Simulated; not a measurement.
# H₂S (triplet): wave-function methods side by side at distance H1–H2 along a hydrogen transfer = 1.012 Å, cc-pVDZ, part 2 of 2

Gaussian basis; cc-pVDZ, core rule «outside noble gas», up to 5 orbitals frozen. Earlier steps stand in the parts before.

### 13 CASSCF and MRCISD+Q, 8 electrons in 6 orbitals

Input file in.yaml:

```yaml
crystal:
  periodic: [false, false, false]
  atoms:
    - {symbol: H, position_ang: [0.000000, 0.000000, -1.134667]}
    - {symbol: H, position_ang: [0.000000, 0.000000, -0.122667]}
    - {symbol: S, position_ang: [0.000000, 0.000000, 1.257333]}
basis:
  gaussian: {orbitals: cc-pVDZ}
magnetization: {spin_polarized: false, initial_magnetization: 2}
correlation: {method: fic_mrcisd_q, electrons: outside_noble_gas, active_space: {window: {electrons: 8, orbitals: 6}, shells: [{species: H, l: s, shell: 1}, {species: S, l: s, shell: 3}, {species: S, l: p, shell: 3}]}}
```

On the command line:

```console
$ dft run in.yaml --threads 1 --pin off --events-out ev --progress --plain --max-ram 4096MiB --backend cpu
```

What it wrote, shortened:

```text
Functional definition: HF
  name "HF"
  cite "Fock, Z. Phys. 61, 126 (1930) doi:10.1007/BF01340294"
  parent pbe
[...]
477 factors; integrals over basis functions are off by at most 2.2e-7 eV
[...]
mean field -10845.30890264 eV, -398.5577509575 hartree, gradient 2.9e-6 eV, S^2 2.000000; 5 other end points of the search recorded, 0 dependent functions left out
reference -10845.30890264 eV, -398.5577509575 hartree; 10, 8 occupied and 18, 20 virtual orbitals, 477 factors
state -10846.01509221 eV, -398.5837029457 hartree
contracted CI cycle   1: correlation 0.00000000 eV, 0.0000000000 hartree, residual 1.47e1 eV
contracted CI cycle   2: correlation -3.32729091 eV, -0.1222756858 hartree, residual 2.61e0 eV
contracted CI cycle   3: correlation -3.43872808 eV, -0.1263709262 hartree, residual 4.76e-1 eV
contracted CI cycle   4: correlation -3.44245359 eV, -0.1265078361 hartree, residual 1.06e-1 eV
contracted CI cycle   5: correlation -3.44263319 eV, -0.1265144361 hartree, residual 2.09e-2 eV
contracted CI cycle   6: correlation -3.44263969 eV, -0.1265146751 hartree, residual 4.28e-3 eV
contracted CI cycle   7: correlation -3.44263996 eV, -0.1265146849 hartree, residual 9.61e-4 eV
state -10846.01509221 eV, -398.5837029457 hartree; corrected -10849.66315595 eV, -398.7177668154 hartree
Total energy: -10849.66315595 eV, -398.7177668154 hartree
Checks for a lower state left out: starts, orbital_swaps
```

It took 0.82 s on 1 thread of AMD EPYC 7R13, shared host.

From the report: 56 determinants; active occupations 2.00, 2.00, 1.97, 1.00, 1.00, 0.03.

### 14 CASSCF and MRCISD+Q(relaxed), 8 electrons in 6 orbitals

Input file in.yaml:

```yaml
crystal:
  periodic: [false, false, false]
  atoms:
    - {symbol: H, position_ang: [0.000000, 0.000000, -1.134667]}
    - {symbol: H, position_ang: [0.000000, 0.000000, -0.122667]}
    - {symbol: S, position_ang: [0.000000, 0.000000, 1.257333]}
basis:
  gaussian: {orbitals: cc-pVDZ}
magnetization: {spin_polarized: false, initial_magnetization: 2}
correlation: {method: fic_mrcisd_q_relaxed, electrons: outside_noble_gas, active_space: {window: {electrons: 8, orbitals: 6}, shells: [{species: H, l: s, shell: 1}, {species: S, l: s, shell: 3}, {species: S, l: p, shell: 3}]}}
```

Same command.

What it wrote, shortened:

```text
Functional definition: HF
  name "HF"
  cite "Fock, Z. Phys. 61, 126 (1930) doi:10.1007/BF01340294"
  parent pbe
[...]
477 factors; integrals over basis functions are off by at most 2.2e-7 eV
[...]
mean field -10845.30890264 eV, -398.5577509575 hartree, gradient 2.9e-6 eV, S^2 2.000000; 5 other end points of the search recorded, 0 dependent functions left out
reference -10845.30890264 eV, -398.5577509575 hartree; 10, 8 occupied and 18, 20 virtual orbitals, 477 factors
state -10846.01509221 eV, -398.5837029457 hartree
contracted CI cycle   1: correlation 0.00000000 eV, 0.0000000000 hartree, residual 1.47e1 eV
contracted CI cycle   2: correlation -3.32729091 eV, -0.1222756858 hartree, residual 2.71e0 eV
contracted CI cycle   3: correlation -3.44608054 eV, -0.1266411239 hartree, residual 7.00e-1 eV
contracted CI cycle   4: correlation -3.45431993 eV, -0.1269439161 hartree, residual 2.05e-1 eV
contracted CI cycle   5: correlation -3.45508304 eV, -0.1269719598 hartree, residual 5.96e-2 eV
contracted CI cycle   6: correlation -3.45513894 eV, -0.1269740141 hartree, residual 1.91e-2 eV
contracted CI cycle   7: correlation -3.45514635 eV, -0.1269742863 hartree, residual 8.10e-3 eV
contracted CI cycle   8: correlation -3.45514765 eV, -0.1269743342 hartree, residual 3.25e-3 eV
contracted CI cycle   9: correlation -3.45514787 eV, -0.1269743422 hartree, residual 1.07e-3 eV
state -10846.01509221 eV, -398.5837029457 hartree; corrected -10849.67804079 eV, -398.7183138231 hartree
Total energy: -10849.67804079 eV, -398.7183138231 hartree
Checks for a lower state left out: starts, orbital_swaps
```

It took 2 s on 1 thread of AMD EPYC 7R13, shared host.

From the report: 56 determinants; active occupations 2.00, 2.00, 1.97, 1.00, 1.00, 0.03.

### 15 CASSCF and NEVPT2, 8 electrons in 6 orbitals

Input file in.yaml:

```yaml
crystal:
  periodic: [false, false, false]
  atoms:
    - {symbol: H, position_ang: [0.000000, 0.000000, -1.134667]}
    - {symbol: H, position_ang: [0.000000, 0.000000, -0.122667]}
    - {symbol: S, position_ang: [0.000000, 0.000000, 1.257333]}
basis:
  gaussian: {orbitals: cc-pVDZ}
magnetization: {spin_polarized: false, initial_magnetization: 2}
correlation: {method: sc_nevpt2, electrons: outside_noble_gas, active_space: {window: {electrons: 8, orbitals: 6}, shells: [{species: H, l: s, shell: 1}, {species: S, l: s, shell: 3}, {species: S, l: p, shell: 3}]}}
```

The command is unchanged.

What it wrote:

```text
Functional definition: HF
  name "HF"
  cite "Fock, Z. Phys. 61, 126 (1930) doi:10.1007/BF01340294"
  parent pbe
  exchange = exact_x
  correlation = 0
477 factors; integrals over basis functions are off by at most 2.2e-7 eV
mean field evaluation 1: about -10844.9052 eV, gradient 7.1e0 eV
mean field evaluation 2: about -10844.9174 eV, gradient 7.1e0 eV
mean field evaluation 4: about -10845.2742 eV, gradient 1.0e0 eV
mean field evaluation 8: about -10845.3072 eV, gradient 2.4e-1 eV
mean field evaluation 16: about -10841.0017 eV, gradient 2.2e1 eV
mean field evaluation 32: about -10843.3782 eV, gradient 1.1e-6 eV
mean field -10845.30890264 eV, -398.5577509575 hartree, gradient 2.9e-6 eV, S^2 2.000000; 5 other end points of the search recorded, 0 dependent functions left out
reference -10845.30890264 eV, -398.5577509575 hartree; 10, 8 occupied and 18, 20 virtual orbitals, 477 factors
state -10846.01509221 eV, -398.5837029457 hartree
state -10846.01509221 eV, -398.5837029457 hartree; corrected -10848.81841836 eV, -398.6867232816 hartree
Total energy: -10848.81841836 eV, -398.6867232816 hartree
Checks for a lower state left out: starts, orbital_swaps
```

Wall time 1.1 s (1 thread of AMD EPYC 7R13, shared host).

From the report: 56 determinants; active occupations 2.00, 2.00, 1.97, 1.00, 1.00, 0.03.

### 16 Full CI

Input file in.yaml:

```yaml
crystal:
  periodic: [false, false, false]
  atoms:
    - {symbol: H, position_ang: [0.000000, 0.000000, -1.134667]}
    - {symbol: H, position_ang: [0.000000, 0.000000, -0.122667]}
    - {symbol: S, position_ang: [0.000000, 0.000000, 1.257333]}
basis:
  gaussian: {orbitals: cc-pVDZ}
magnetization: {spin_polarized: false, initial_magnetization: 2}
correlation: {method: fci, electrons: outside_noble_gas}
```

On the command line:

```console
$ dft run in.yaml --threads 2 --pin off --events-out ev --progress --plain --max-ram 24576MiB --backend cuda --devices 0, --max-vram 18GiB
```

What it wrote, shortened:

```text
Functional definition: HF
  name "HF"
  cite "Fock, Z. Phys. 61, 126 (1930) doi:10.1007/BF01340294"
  parent pbe
[...]
477 factors; integrals over basis functions are off by at most 2.2e-7 eV
[...]
mean field -10845.30890264 eV, -398.5577509575 hartree, gradient 2.9e-6 eV, S^2 2.000000; 5 other end points of the search recorded, 0 dependent functions left out
[...]
determinant -10845.30890264 eV, -398.5577509575 hartree, with singles and doubles -10849.55590226 eV, -398.7138253151 hartree
determinant -10843.37821127 eV, -398.4867993583 hartree, with singles and doubles -10847.58127350 eV, -398.6412590463 hartree
5 core orbitals not correlated: weight in the atoms' cores, before any rotation towards them, 1.000 or more for the frozen orbitals, at most 0.000 for the correlated occupied ones
reference -10845.30890264 eV, -398.5577509575 hartree; 5, 3 occupied and 18, 20 virtual orbitals, 477 factors
state -10849.65625584 eV, -398.7175132411 hartree
Total energy: -10849.65625584 eV, -398.7175132411 hartree
```

Wall time 17 s (1 × H100 (card shared with other runs) with 2 threads of AMD EPYC 7R13, shared host); peak host memory 0.79 GiB.

From the report: 19,602,700 determinants, symmetry B2.

### 17 How many determinants matter

Natural occupations of the FCI state about the gap (report; correlated orbitals 1 to 10): 1.968, 1.957, 1.945, 0.997, 0.993, 0.037, 0.015, 0.014, 0.014, 0.012. The count of effectively unpaired electrons, Σ n²(2 − n)², is 2.03; a single determinant of this spin has 2.

### 18 All levels against the top one

The yardstick is full CI for this spin, exact in this basis with these frozen cores. Rows without a time come out of other runs: HF, MP2 and CCSD of CCSD(T), CCSDT of CCSDT(Q), CASSCF and MRCISD of the multireference runs.

Differences are taken before rounding.

```csv
method,energy from the lowest RHF (kJ/mol),from FCI (kJ/mol),time
RHF,0.0,+419.5,
UHF,-27.2,+392.2,
RMP2,-347.1,+72.3,
UMP2,-345.6,+73.9,
CISD,-393.7,+25.8,0.73 s
RCCSD,-409.8,+9.7,
UCCSD,-410.4,+9.1,
RCCSD(T),-417.5,+1.9,1.9 s
UCCSD(T),-417.6,+1.9,0.79 s
BCCD(T),-417.6,+1.9,1.1 s
RCCSDT,-418.9,+0.6,
UCCSDT,-418.9,+0.5,
RCCSDT(Q),-419.4,+0.1,4.5 s
UCCSDT(Q),-419.4,0.0,4.1 s
RCCSDTQ,-419.4,0.0,21 s (GPU)
UCCSDTQ,-419.5,0.0,15 s (GPU)
CASSCF pair,-60.3,+359.1,
NEVPT2 pair,-354.7,+64.8,0.76 s
MRCISD pair,-399.0,+20.4,
MRCISD+Q pair,-420.0,-0.5,1.3 s
CASSCF valence,-68.1,+351.3,
NEVPT2 valence,-338.6,+80.8,1.1 s
MRCISD valence,-400.3,+19.2,
MRCISD+Q valence,-420.1,-0.7,0.82 s
MRCISD+Q(relaxed) valence,-421.6,-2.1,2 s
FCI,-419.5,0,17 s (GPU)
```

Some runs used a GPU and others CPU threads alone; cost is compared among the CPU runs only.

Among the levels timed on like hardware, those that no quicker one beats, quickest first: CISD (0.73 s, +25.8 kJ/mol); UCCSD(T) (0.79 s, +1.9 kJ/mol); MRCISD+Q valence (0.82 s, -0.7 kJ/mol); MRCISD+Q pair (1.3 s, -0.5 kJ/mol); UCCSDT(Q) (4.1 s, 0.0 kJ/mol).

### 19 What came out

The summary covers parts 1 to 2.

| quantity | value |
| --- | --- |
| FCI below the RHF energy | -4.3474 eV |
| RMP2 from FCI | +72.3 kJ/mol |
| UMP2 from FCI | +73.9 kJ/mol |
| RCCSD from FCI | +9.7 kJ/mol |
| RCCSD(T) from FCI | +1.9 kJ/mol |
| UCCSD(T) from FCI | +1.9 kJ/mol |
| RCCSDT(Q) from FCI | +0.1 kJ/mol |
| UCCSDT(Q) from FCI | 0.0 kJ/mol |
| NEVPT2 pair from FCI | +64.8 kJ/mol |
| MRCISD+Q pair from FCI | -0.5 kJ/mol |
| NEVPT2 valence from FCI | +80.8 kJ/mol |
| levels within 1 kcal/mol (43 meV) | RCCSD(T), UCCSD(T), BCCD(T), RCCSDT, UCCSDT, RCCSDT(Q), UCCSDT(Q), RCCSDTQ, UCCSDTQ, MRCISD+Q pair, MRCISD+Q valence, MRCISD+Q(relaxed) valence |
| T1 diagnostic | 0.028 |
| effectively unpaired electrons | 2.03 |

RCCSD(T) lands +1.9 kJ/mol from the yardstick (0.5 % of the correlation energy). MRCISD+Q pair, MRCISD+Q valence, MRCISD+Q(relaxed) valence fall below full CI: the +Q correction isn't variational, and the cores differ from full CI's. One determinant dominates. Of the multireference levels listed MRCISD+Q pair comes nearest in total energy (-0.5 kJ/mol), which doesn't show that its space is the better one. These misses are within one basis, not against nature; the frozen cores of restricted and unrestricted runs differ, which can shift their rows.

UCCSDT(Q) reaches 0.0 kJ/mol from the reference in 4.1 s; the quickest level in the cost chart, CISD, takes 0.73 s and misses by 25.8 kJ/mol.
